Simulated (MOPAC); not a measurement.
# C2H3Cl3 (SMILES CC(Cl)(Cl)Cl): PM3

What is the adiabatic ionisation energy of C2H3Cl3 at PM3? 

The results are computed with MOPAC 23.2.5.

4 further runs of the same task are left out: 4 set aside as unsound or not needed.

**The experiment to reproduce.**

From NIST CCCBDB, for the gas: dipole moment 1.78 D.

CRC Handbook of Chemistry and Physics quotes, for the gas at 298.15 K: heat of formation -34.5 kcal/mol.

The results are compared with them further down.

## 1. The molecule

C2H3Cl3: 8 atoms, total charge 0, spin state singlet. As SMILES, `CC(Cl)(Cl)Cl`. All atoms were displaced at random from a relaxed shape. The run starts from this shape.

Bond lengths: C1–C2 1.503 Å, C2–Cl3 1.772 Å, C2–Cl4 1.799 Å, C2–Cl5 1.786 Å, C1–H6 1.104 Å, C1–H7 1.083 Å, C1–H8 1.086 Å. Some angles: C1–C2–Cl3 110.4°, C1–C2–Cl4 108.7°, C1–C2–Cl5 111.0°, Cl3–C2–Cl4 108.3°, Cl3–C2–Cl5 109.9°, Cl4–C2–Cl5 108.4°, C2–C1–H6 110.2°, C2–C1–H7 111.1°, C2–C1–H8 108.9°, H6–C1–H7 110.1°.

## 2. A geometry optimisation at PM3

Input file mol.mop:

```
PM3 GNORM=0.05 GRADIENTS EF BONDS CYCLES=300 DISP THREADS=1 AUX(PRECISION=6)
C2H3Cl3, PM3

C     -0.199491 1    -0.411266 1     0.700166 1
C      0.171480 1     0.326497 1    -0.555095 1
Cl    -0.248244 1     2.041551 1    -0.411290 1
Cl    -0.757078 1    -0.368460 1    -1.929726 1
Cl     1.913665 1     0.154264 1    -0.906982 1
H     -1.275352 1    -0.282843 1     0.913830 1
H      0.040557 1    -1.464643 1     0.618402 1
H      0.361733 1     0.004511 1     1.531912 1
```

The run is started by

```bash
mopac mol.mop
```

mol.out:

```text
MOPAC v23.2.5
PM3 CALCULATION RESULTS
[...]
 *  GNORM      - EXIT WHEN GRADIENT NORM DROPS BELOW 0.050
[...]
           Empirical Formula: C2 H3 Cl3  =     8 atoms
      MOLECULAR POINT GROUP   :   C1
[...]
 CYCLE:     1 TIME:   0.000 TIME LEFT:  2.00D  GRAD.:    36.060 HEAT: -30.87243
[...]
 CYCLE:    22 TIME:   0.008 TIME LEFT:  2.00D  GRAD.:     0.044 HEAT: -31.94847
[...]
     SCF FIELD WAS ACHIEVED
[...]
                              SUM =        -31.94847 KCAL/MOL = FINAL HEAT OF FORMATION
          TOTAL ENERGY            =      -1234.02049 EV
          ELECTRONIC ENERGY       =      -3570.42991 EV
          CORE-CORE REPULSION     =       2336.40943 EV
          COSMO AREA              =        130.11 SQUARE ANGSTROMS
          COSMO VOLUME            =        124.72 CUBIC ANGSTROMS
          GRADIENT NORM           =          0.04427          =       0.01565 PER ATOM
          IONIZATION POTENTIAL    =         10.751126 EV
          HOMO LUMO ENERGIES (EV) =        -10.751 -0.072
          NO. OF FILLED LEVELS    =         16
          MOLECULAR WEIGHT        =        133.4047         POINT GROUP:  C3v
[...]
                             CARTESIAN COORDINATES
   1    C       -0.193774435    -0.410663318     0.710565503
   2    C        0.156941899     0.312403107    -0.557398796
   3   Cl       -0.230039292     2.024463805    -0.431686617
   4   Cl       -0.734218171    -0.347041606    -1.923956012
   5   Cl        1.875195027     0.167791875    -0.908428783
   6    H       -1.263961395    -0.314910336     0.936316008
   7    H        0.038564652    -1.480812152     0.631819612
   8    H        0.367399396    -0.006599467     1.563390535
           Empirical Formula: C2 H3 Cl3  =     8 atoms
      MOLECULAR POINT GROUP   :   C3v
[...]
              NET ATOMIC CHARGES AND DIPOLE CONTRIBUTIONS
  ATOM NO.   TYPE          CHARGE      No. of ELECS.   s-Pop       p-Pop
    1          C          -0.154848        4.1548     1.14391     3.01094
    2          C          -0.108756        4.1088     1.28893     2.81983
    3         Cl           0.013975        6.9860     1.98324     5.00279
    4         Cl           0.014009        6.9860     1.98323     5.00276
    5         Cl           0.014025        6.9860     1.98323     5.00274
    6          H           0.073861        0.9261     0.92614
    7          H           0.073850        0.9261     0.92615
    8          H           0.073883        0.9261     0.92612
 DIPOLE           X         Y         Z       TOTAL
 POINT-CHG.    -0.181    -0.373     0.654     0.775
 HYBRID        -0.141    -0.290     0.508     0.602
 SUM           -0.321    -0.663     1.162     1.376
[...]
 * JOB ENDED NORMALLY *
[...]
```

It took 0.08 s on 1 thread of Arm Neoverse N1, shared host.

Step by step:

```tsv
step	energy from the first frame kept (eV)	largest force (eV/Å)
0	0.0000	0.7351
1	-0.0230	0.9495
2	-0.0339	0.5686
3	-0.0351	0.7041
4	-0.0430	0.2429
5	-0.0443	0.2070
6	-0.0456	0.1032
7	-0.0463	0.0521
8	-0.0465	0.0209
9	-0.0466	0.0130
10	-0.0466	0.0134
11	-0.0466	0.0134
12	-0.0466	0.0101
13	-0.0467	0.0050
14	-0.0467	0.0038
15	-0.0467	0.0028
16	-0.0467	0.0021
17	-0.0467	0.0017
18	-0.0467	0.0017
19	-0.0467	0.0015
20	-0.0467	0.0012
21	-0.0467	0.0010
```

After the run. Bond lengths: C1–C2 1.501 Å, C2–Cl3 1.760 Å, C2–Cl4 1.760 Å, C2–Cl5 1.760 Å, C1–H6 1.098 Å, C1–H7 1.098 Å, C1–H8 1.098 Å. Some angles: C1–C2–Cl3 110.9°, C1–C2–Cl4 110.9°, C1–C2–Cl5 110.9°, Cl3–C2–Cl4 108.0°, Cl3–C2–Cl5 108.0°, Cl4–C2–Cl5 108.0°, C2–C1–H6 111.1°, C2–C1–H7 111.1°, C2–C1–H8 111.1°, H6–C1–H7 107.8°.

## 3. The doublet cation: a geometry optimisation at PM3

Input file c2h3cl3.mop:

```
PM3 UHF DISP GNORM=0.05 CHARGE=1 CYCLES=300 THREADS=1 AUX(PRECISION=6)
C2H3Cl3

C     -0.193774 1    -0.410663 1     0.710566 1
C      0.156942 1     0.312403 1    -0.557399 1
Cl    -0.230039 1     2.024464 1    -0.431687 1
Cl    -0.734218 1    -0.347042 1    -1.923956 1
Cl     1.875195 1     0.167792 1    -0.908429 1
H     -1.263961 1    -0.314910 1     0.936316 1
H      0.038565 1    -1.480812 1     0.631820 1
H      0.367399 1    -0.006599 1     1.563391 1
```

The run is started by

```bash
mopac c2h3cl3.mop
```

c2h3cl3.out (excerpt; [...] marks lines left out):

```text
MOPAC v23.2.5
PM3 CALCULATION RESULTS
[...]
 *  GNORM      - EXIT WHEN GRADIENT NORM DROPS BELOW 0.050
[...]
           Empirical Formula: C2 H3 Cl3  =     8 atoms
      MOLECULAR POINT GROUP   :   C3v
[...]
 CYCLE:     1 TIME:   0.055 TIME LEFT:  2.00D  GRAD.:    32.358 HEAT:  209.9315
[...]
 CYCLE:    26 TIME:   0.008 TIME LEFT:  2.00D  GRAD.:     0.048 HEAT:  204.6591
[...]
     SCF FIELD WAS ACHIEVED
[...]
                              SUM =        204.65912 KCAL/MOL = FINAL HEAT OF FORMATION
          TOTAL ENERGY            =      -1223.76021 EV
          ELECTRONIC ENERGY       =      -3573.90918 EV
          CORE-CORE REPULSION     =       2350.14897 EV
          COSMO AREA              =        129.78 SQUARE ANGSTROMS
          COSMO VOLUME            =        123.98 CUBIC ANGSTROMS
          GRADIENT NORM           =          0.04790          =       0.01693 PER ATOM
          IONIZATION POTENTIAL    =         15.467766 EV
          ALPHA SOMO LUMO (EV)    =        -15.474 -6.120
          BETA  SOMO LUMO (EV)    =        -15.468 -9.544
          NO. OF ALPHA ELECTRONS  =         16
          NO. OF BETA  ELECTRONS  =         15
          MOLECULAR WEIGHT        =        133.4047         POINT GROUP:  Cs
[...]
                             CARTESIAN COORDINATES
[...]
              NET ATOMIC CHARGES AND DIPOLE CONTRIBUTIONS
  ATOM NO.   TYPE          CHARGE      No. of ELECS.   s-Pop       p-Pop
    1          C          -0.154768        4.1548     1.14262     3.01215
    2          C          -0.428743        4.4287     1.34416     3.08458
    3         Cl           0.517306        6.4827     1.98593     4.49676
    4         Cl           0.236362        6.7636     1.98418     4.77946
    5         Cl           0.517656        6.4823     1.98592     4.49642
    6          H           0.110437        0.8896     0.88956
    7          H           0.110659        0.8893     0.88934
    8          H           0.091090        0.9089     0.90891
 DIPOLE           X         Y         Z       TOTAL
 POINT-CHG.     1.827     1.903     0.643     2.715
 HYBRID        -0.151    -0.306     0.528     0.629
 SUM            1.676     1.597     1.171     2.595
[...]
                    (S**2)  =    0.750362
[...]
 * JOB ENDED NORMALLY *
[...]
```

It took 0.14 s on 1 thread of Arm Neoverse N1, shared host.

Steps, from the record of the run:

```tsv
step	energy from the first frame kept (eV)	largest force (eV/Å)
0	0.0000	0.9677
2	-0.0885	1.5694
4	-0.1629	1.4486
6	-0.2116	0.4249
8	-0.2212	0.1581
10	-0.2263	0.0941
12	-0.2278	0.0579
14	-0.2284	0.0317
16	-0.2286	0.0153
18	-0.2286	0.0115
20	-0.2286	0.0044
22	-0.2286	0.0022
24	-0.2286	0.0013
25	-0.2286	0.0010
```

After the run. Bond lengths: C1–C2 1.497 Å, C2–Cl3 1.774 Å, C2–Cl4 1.718 Å, C2–Cl5 1.774 Å, C1–H6 1.101 Å, C1–H7 1.101 Å, C1–H8 1.099 Å. Some angles: C1–C2–Cl3 113.3°, C1–C2–Cl4 112.8°, C1–C2–Cl5 113.3°, Cl3–C2–Cl4 112.6°, Cl3–C2–Cl5 90.3°, Cl4–C2–Cl5 112.6°, C2–C1–H6 110.9°, C2–C1–H7 110.9°, C2–C1–H8 112.3°, H6–C1–H7 106.8°.

## 4. Outcome

Level: PM3.

```
                                                               quantity           value
                                    run 1, PM3: total energy at the end    -45.34942 Eh
                                              run 1, PM3: dipole moment          1.38 D
                                                run 1, PM3: HOMO energy       -10.75 eV
                                                run 1, PM3: LUMO energy        -0.07 eV
                                              run 1, PM3: HOMO–LUMO gap        10.68 eV
                                          run 1, PM3: heat of formation  -31.9 kcal/mol
                                doublet cation: total energy at the end    -44.97236 Eh
                             doublet cation: HOMO energy (over α and β)       -15.47 eV
                             doublet cation: LUMO energy (over α and β)        -9.54 eV
                                      doublet cation: heat of formation  204.7 kcal/mol
                                                   doublet cation: ⟨S²⟩           0.750
adiabatic ionisation energy (to the doublet cation, no zero-point term)       10.260 eV
```

What this shows: The adiabatic ionisation energy (to the doublet cation, no zero-point term) is 10.26 eV (237 kcal/mol). The optimisation (run 1, PM3) took 21 steps and changed the energy by -0.047 eV. Experiment gives 1.78 D for the dipole moment (NIST CCCBDB), so the computed value is 0.40 D (23 %) too low. The measured heat of formation at 298 K is -34.5 kcal/mol (CRC Handbook of Chemistry and Physics); the method is off by +2.6 kcal/mol. The optimisation (doublet cation) took 25 steps and changed the energy by -0.229 eV.
